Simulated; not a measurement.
**NH2S (doublet): the correlation ladder, def2-QZVPP**

How much of the correlation energy of NH2S (doublet) does each wave-function method recover here?

The runs use an electronic-structure code, Gaussian basis; def2-QZVPP, core rule «outside noble gas», up to 6 orbitals frozen.

The runs, in order: UHF; ROHF; CCSD(T) on UHF.

2 further runs of the same task are left out: 2 set aside as unsound or not needed.

### Step 1. The system

The geometry is a PBE0/def2-TZVP stationary point (not a proven minimum).

4 atoms, charge 0, spin multiplicity 2.

Atoms are counted from 1 here; the program's logs count them from 0.

Bond lengths: N1–S2 1.625 Å, N1–H3 1.024 Å, S2–H4 1.348 Å. Angles: S2–N1–H3 104.9°, N1–S2–H4 97.5°.

As a file:

```csv
atom,x (Å),y (Å),z (Å)
N1,0.0000,-0.1878,1.0997
S2,0.0000,0.0962,-0.5000
H3,0.0000,0.7404,1.5312
H4,0.0000,-1.1895,-0.9067
```

In the tables R marks a restricted open-shell determinant and U an unrestricted one; energies count from the table's Hartree-Fock row.

### Step 2. UHF

in.yaml reads:

```yaml
crystal:
  periodic: [false, false, false]
  atoms:
    - {symbol: N, position_ang: [0.000000, -0.187817, 1.099702]}
    - {symbol: S, position_ang: [0.000000, 0.096160, -0.500007]}
    - {symbol: H, position_ang: [0.000000, 0.740397, 1.531227]}
    - {symbol: H, position_ang: [0.000000, -1.189495, -0.906663]}
basis:
  gaussian: {orbitals: "def2-QZVPP.json"}
magnetization: {spin_polarized: true, initial_magnetization: 1}
hamiltonian: {xc: hf}
output: {orbitals: {seedname: orbitals}}
```

Run with:

```bash
$ dft run in.yaml --threads 1 --pin off --events-out ev --progress --plain --max-ram 2393MiB
```

What it wrote:

```text
Functional definition: HF
  name "HF"
  cite "Fock, Z. Phys. 61, 126 (1930) doi:10.1007/BF01340294"
  parent pbe
  exchange = exact_x
  correlation = 0
768 factors; their error is unknown
mean field evaluation 1: about -12328.0733 eV, gradient 2.1e1 eV
mean field evaluation 2: about -12329.3762 eV, gradient 1.5e1 eV
mean field evaluation 4: about -12330.5169 eV, gradient 1.6e0 eV
mean field evaluation 8: about -12330.6345 eV, gradient 2.1e-1 eV
mean field evaluation 16: about -12328.1374 eV, gradient 2.1e1 eV
mean field -12330.69893991 eV, -453.1448279936 hartree, gradient 1.5e-5 eV, S^2 0.776293; 0 other end points of the search recorded, 0 dependent functions left out
reference -12330.69893991 eV, -453.1448279936 hartree; 13, 12 occupied and 174, 175 virtual orbitals, 768 factors
Total energy: -12330.69893991 eV, -453.1448279936 hartree
```

Run time: 2.6 s. Hardware: 1 thread of Arm Neoverse V2, shared host; peak memory 0.29 GiB.

From the report: ⟨S²⟩ of the determinant 0.776 (pure doublet: 0.75).

### Step 3. ROHF

Edit in.yaml of step 2 so:

```diff
@@ -9,3 +9,3 @@
   gaussian: {orbitals: "def2-QZVPP.json"}
-magnetization: {spin_polarized: true, initial_magnetization: 1}
+magnetization: {spin_polarized: false, initial_magnetization: 1}
 hamiltonian: {xc: hf}
```

Launched as before.

What it wrote:

```text
Functional definition: HF
  name "HF"
  cite "Fock, Z. Phys. 61, 126 (1930) doi:10.1007/BF01340294"
  parent pbe
  exchange = exact_x
  correlation = 0
768 factors; their error is unknown
mean field evaluation 1: about -12328.0187 eV, gradient 2.8e1 eV
mean field evaluation 2: about -12328.6050 eV, gradient 2.6e1 eV
mean field evaluation 4: about -12330.2912 eV, gradient 2.1e0 eV
mean field evaluation 8: about -12330.4077 eV, gradient 1.4e-1 eV
mean field evaluation 16: about -12282.2143 eV, gradient 6.6e1 eV
mean field -12330.47066358 eV, -453.1364389935 hartree, gradient 1.6e-5 eV, S^2 0.750000; 0 other end points of the search recorded, 0 dependent functions left out
reference -12330.47066358 eV, -453.1364389935 hartree; 13, 12 occupied and 174, 175 virtual orbitals, 768 factors
Total energy: -12330.47066358 eV, -453.1364389935 hartree
```

Wall time 2 s (1 thread of Arm Neoverse V2, shared host); peak memory 0.28 GiB.

### Step 4. CCSD(T) on UHF

Edit in.yaml of step 3 so:

```diff
@@ -9,4 +9,3 @@
   gaussian: {orbitals: "def2-QZVPP.json"}
-magnetization: {spin_polarized: false, initial_magnetization: 1}
-hamiltonian: {xc: hf}
-output: {orbitals: {seedname: orbitals}}
+magnetization: {spin_polarized: true, initial_magnetization: 1}
+correlation: {method: ccsd_t, electrons: outside_noble_gas}
```

Run with:

```bash
$ dft run in.yaml --threads 4 --pin off --events-out ev --progress --plain --max-ram 9574MiB
```

What it wrote:

```text
Functional definition: HF
  name "HF"
  cite "Fock, Z. Phys. 61, 126 (1930) doi:10.1007/BF01340294"
  parent pbe
  exchange = exact_x
  correlation = 0
1122 factors; integrals over basis functions are off by at most 1.0e-3 eV
mean field evaluation 1: about -12328.1326 eV, gradient 2.1e1 eV
mean field evaluation 2: about -12328.1355 eV, gradient 2.1e1 eV
mean field evaluation 4: about -12330.4425 eV, gradient 2.9e0 eV
mean field evaluation 8: about -12330.6975 eV, gradient 2.1e-1 eV
mean field evaluation 16: about -12328.1350 eV, gradient 2.1e1 eV
mean field evaluation 32: about -12327.8842 eV, gradient 8.4e-2 eV
mean field evaluation 64: about -12327.8528 eV, gradient 9.6e-1 eV
mean field -12330.69906397 eV, -453.1448325530 hartree, gradient 1.7e-6 eV, S^2 0.776293; 1 other end points of the search recorded, 0 dependent functions left out
determinant -12330.69906397 eV, -453.1448325530 hartree, with singles and doubles -12342.25235523 eV, -453.5694081756 hartree
determinant -12327.88455599 eV, -453.0414012925 hartree, with singles and doubles -12339.29434104 eV, -453.4607031593 hartree
6 core orbitals not correlated: weight in the atoms' cores, before any rotation towards them, 1.000 or more for the frozen orbitals, at most 0.000 for the correlated occupied ones
reference -12330.69906397 eV, -453.1448325530 hartree; 7, 6 occupied and 174, 175 virtual orbitals, 1122 factors
second order -10.60551435 eV of doubles, -0.00000000 eV of singles
cycle   1  -11.31496958 eV  change    -1.0e0 eV  update   2.3e-2
cycle   2  -11.35351379 eV  change   -3.9e-2 eV  update   5.8e-3
cycle   3  -11.35279807 eV  change    7.2e-4 eV  update   3.1e-3
cycle   4  -11.35668170 eV  change   -3.9e-3 eV  update   1.6e-3
cycle   5  -11.35826077 eV  change   -1.6e-3 eV  update   9.3e-4
cycle   6  -11.35890867 eV  change   -6.5e-4 eV  update   3.2e-4
cycle   7  -11.35914481 eV  change   -2.4e-4 eV  update   1.2e-4
cycle   8  -11.35917352 eV  change   -2.9e-5 eV  update   3.3e-5
cycle   9  -11.35915352 eV  change    2.0e-5 eV  update   1.1e-5
cycle  10  -11.35915623 eV  change   -2.7e-6 eV  update   4.2e-6
perturbative correction -0.53825265 eV, -0.0197804202 hartree
Total energy: -12342.59647286 eV, -453.5820542652 hartree
```

It took 19 s on 4 threads of Arm Neoverse V2, shared host; peak memory 3 GiB.

From the report: ⟨S²⟩ of the determinant 0.776 (pure doublet: 0.75); correlation -11.8974 eV; T1 0.030; largest double amplitude 0.04.

### Step 5. The ladder

No level here is safe as a reference; UCCSD(T) serves as a yardstick only. 

Differences are taken before rounding.

```csv
method,energy from the lowest RHF (kJ/mol),from UCCSD(T) (kJ/mol),time
RHF,0.0,+1170.0,
UHF,-22.0,+1147.9,
UMP2,-1045.3,+124.6,
UCCSD,-1118.0,+51.9,
UCCSD(T),-1170.0,0,19 s
```

### Step 6. Outcome

```
                     quantity          value
UCCSD(T) below the RHF energy    -12.1258 eV
           UMP2 from UCCSD(T)  +124.6 kJ/mol
```
